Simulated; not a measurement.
In PBE+D3(BJ) (plane waves, PAW), Rh in the fcc (Cu type) structure (Fm-3m) relaxes to a = 3.793 Å. Rh has 12 nearest neighbours from 2.68 Å (cuboctahedral).

Electronic character: metallic (no gap).

Measured, for comparison: a (Å) 3.794 [static lattice; 0 K; as given in Daniel Mejia-Rodriguez, S. B. Trickey, Physical review. B. (2018), arXiv:1807.09216] against 3.793. The calculation is for a static lattice.

Symmetry was held in the PBE+D3(BJ) relaxation. The run is not spin-polarised. The pairwise dispersion correction was not fitted to metals. Spin–orbit coupling is left out wherever it is not named.

Potentials: the earlier of the program's two PAW sets.
